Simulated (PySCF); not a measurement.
# C2H2B: levels of theory, part 2 of 4

Aim: for C2H2B, compare levels of theory; the runs are relaxation and vibrations and intensities.

PySCF 2.14.0; relaxation, b3lyp, aug-cc-pvtz, and further levels as typed in the inputs. Earlier steps stand in the parts before.

### 3 Vibrations and intensities: vibrations and intensities, b3lyp, aug-cc-pvtz

It takes the final geometry of step 2.

The input, run.py:

```python
from pyscf import gto, dft
from pyscf.hessian import thermo
import numpy as np
mol = gto.M(atom="mol.xyz", basis="aug-cc-pvtz", spin=1, verbose=4)
mf = dft.UKS(mol, xc="b3lyp").density_fit().run(conv_tol=1e-9)
mol.verbose = 0; x = mol.atom_coords(); n = x.size; h = np.zeros((n, n + 3))
def point(d):
    m = mol.set_geom_(x + d.reshape(-1, 3), unit="Bohr", inplace=False); s = dft.UKS(m, xc="b3lyp").density_fit()
    s.grids.level = 4
    s.run(mf.make_rdm1(), conv_tol=1e-10); g = s.nuc_grad_method(); g.grid_response = True
    return np.append(g.kernel(), s.dip_moment(unit="AU", verbose=0))
for k in range(n): d = np.zeros(n); d[k] = 0.01; h[k] = (point(d) - point(-d)) / 0.02
H = (h[:, :n] + h[:, :n].T) / 2
f = thermo.harmonic_analysis(mol, H.reshape(mol.natm, 3, mol.natm, 3).transpose(0, 2, 1, 3))
print("harmonic vibrations: frequency (1/cm), infrared intensity (km/mol)")
for w, q in zip(f["freq_wavenumber"], f["norm_mode"]): t = q.ravel() @ h[:, n:]; print(f"  {w.real - w.imag:9.2f} {974.88 * t @ t:9.2f}")
for name, m in {"11B": {"1": 11.00930536, "2": 12.0, "3": 12.0, "4": 1.00782503, "5": 1.00782503}, "10B": {"1": 10.01293695, "2": 12.0, "3": 12.0, "4": 1.00782503, "5": 1.00782503}, "11B D": {"1": 11.00930536, "2": 12.0, "3": 12.0, "4": 2.01410178, "5": 2.01410178}, "10B D": {"1": 10.01293695, "2": 12.0, "3": 12.0, "4": 2.01410178, "5": 2.01410178}, "10B 13C": {"1": 10.01293695, "2": 13.00335484, "3": 13.00335484, "4": 1.00782503, "5": 1.00782503}}.items():
    mol.nucprop = {int(a): dict(mass=v) for a, v in m.items()}
    print("isotopologue", name, *(f"{x.real - x.imag:.2f}" for x in thermo.harmonic_analysis(mol, H.reshape(mol.natm, 3, mol.natm, 3).transpose(0, 2, 1, 3))["freq_wavenumber"]))
```

The run is started by

```sh
python run.py
```

Output:

```text
[INPUT] num. atoms = 5
[INPUT] num. electrons = 19
[INPUT] charge = 0
[INPUT] spin (= nelec alpha-beta = 2S) = 1
[INPUT] symmetry False subgroup None
[INPUT] Mole.unit = angstrom
[INPUT] Symbol           X                Y                Z      unit          X                Y                Z       unit  Magmom
[INPUT]  1 B     -0.005352060000   0.021327070000   0.000000000000 AA   -0.010113927602   0.040302321339   0.000000000000 Bohr   0.0
[INPUT]  2 C      1.435476000000   0.072330970000   0.000000000000 AA    2.712656498386   0.136685723624   0.000000000000 Bohr   0.0
[INPUT]  3 C      2.655609990000   0.003218120000   0.000000000000 AA    5.018375574759   0.006081365436   0.000000000000 Bohr   0.0
[INPUT]  4 H      3.716683470000  -0.052749100000   0.000000000000 AA    7.023513849998  -0.099681352317   0.000000000000 Bohr   0.0
[INPUT]  5 H     -0.960338620000   0.705547590000   0.000000000000 AA   -1.814776978643   1.333291712947   0.000000000000 Bohr   0.0

nuclear repulsion = 42.1612658535306
number of shells = 57
number of NR pGTOs = 224
number of NR cGTOs = 184
basis = aug-cc-pvtz
ecp = {}

******** <class 'pyscf.df.df_jk.DFUKS'> ********
method = DFUKS
initial guess = minao
damping factor = 0
level_shift factor = 0
DIIS = <class 'pyscf.scf.diis.CDIIS'>
diis_start_cycle = 1
diis_space = 8
diis_damp = 0
SCF conv_tol = 1e-09
SCF conv_tol_grad = None
SCF max_cycles = 50
direct_scf = False
number electrons alpha = 10  beta = 9
XC library pyscf.dft.libxc version 7.0.0
    S. Lehtola, C. Steigemann, M. J.T. Oliveira, and M. A.L. Marques.,  SoftwareX 7, 1–5 (2018)
XC functionals = b3lyp
    P. J. Stephens, F. J. Devlin, C. F. Chabalowski, and M. J. Frisch.,  J. Phys. Chem. 98, 11623 (1994)
radial grids:
    Treutler-Ahlrichs [JCP 102, 346 (1995); DOI:10.1063/1.469408] (M4) radial grids

becke partition: Becke, JCP 88, 2547 (1988); DOI:10.1063/1.454033
pruning grids: <function nwchem_prune at 0xfc5835244180>
grids dens level: 3
symmetrized grids: False
atomic radii adjust function: <function treutler_atomic_radii_adjust at 0xfc5835244860>
small_rho_cutoff = 0
Set gradient conv threshold to 3.16228e-05
tot grids = 61904
******** <class 'pyscf.df.df.DF'> ********
auxbasis = aug-cc-pvtz-jkfit
init E= -102.368866025125
[... the frontier-level lines of each cycle are left out ...]


cycle= 1 E= -102.119103385533  delta_E= 0.25  |g|= 0.257  |ddm|= 1.87
cycle= 2 E= -102.089719628674  delta_E= 0.0294  |g|= 0.343  |ddm|= 0.749
cycle= 3 E= -102.156376594018  delta_E= -0.0667  |g|= 0.0331  |ddm|= 0.282
cycle= 4 E= -102.156451141576  delta_E= -7.45e-05  |g|= 0.0347  |ddm|= 0.0493
cycle= 5 E= -102.157047615064  delta_E= -0.000596  |g|= 0.0107  |ddm|= 0.034
cycle= 6 E= -102.157137762466  delta_E= -9.01e-05  |g|= 0.00205  |ddm|= 0.0104
cycle= 7 E= -102.157144510838  delta_E= -6.75e-06  |g|= 0.000517  |ddm|= 0.00704
cycle= 8 E= -102.157145101507  delta_E= -5.91e-07  |g|= 0.000251  |ddm|= 0.00133
cycle= 9 E= -102.157145353216  delta_E= -2.52e-07  |g|= 0.000101  |ddm|= 0.000999
cycle= 10 E= -102.157145400475  delta_E= -4.73e-08  |g|= 4.15e-05  |ddm|= 0.000482
cycle= 11 E= -102.157145406298  delta_E= -5.82e-09  |g|= 1.25e-05  |ddm|= 0.00019
cycle= 12 E= -102.157145406686  delta_E= -3.88e-10  |g|= 9.9e-06  |ddm|= 5.11e-05
Extra cycle  E= -102.157145406629  delta_E= 5.64e-11  |g|= 1.6e-05  |ddm|= 1.93e-05
converged SCF energy = -102.157145406629  <S^2> = 0.76153229  2S+1 = 2.0114992
harmonic vibrations: frequency (1/cm), infrared intensity (km/mol)
     272.19      4.69
     341.46     13.25
     433.53     60.95
     539.22     34.32
     798.14     21.34
    1041.20     20.03
    2002.15      9.68
    2768.81     52.47
    3448.82     70.59
isotopologue 11B 272.04 341.48 433.60 537.95 798.29 1035.83 2002.82 2766.50 3449.29
isotopologue 10B 273.32 341.94 433.60 545.10 798.29 1065.08 2003.75 2780.21 3449.29
isotopologue 11B D 251.66 279.30 345.29 468.50 636.52 987.60 1883.88 2071.59 2639.54
isotopologue 10B D 253.04 279.47 345.66 475.90 636.52 1012.48 1884.06 2093.52 2639.58
isotopologue 10B 13C 265.75 333.76 430.07 541.47 790.26 1052.66 1931.99 2779.97 3432.75
```

It took 9.5 min on 4 threads of Arm Neoverse N1, shared host.

Harmonic frequencies from the force constants, with isotope-averaged masses (PySCF's default) and rigid motions projected out (i: imaginary):

```
mode  cm⁻¹  IR (km/mol)
   1   272          4.7
   2   341         13.2
   3   434         61.0
   4   539         34.3
   5   798         21.3
   6  1041         20.0
   7  2002          9.7
   8  2769         52.5
   9  3449         70.6
```

(Continued in part 3 of 4.)
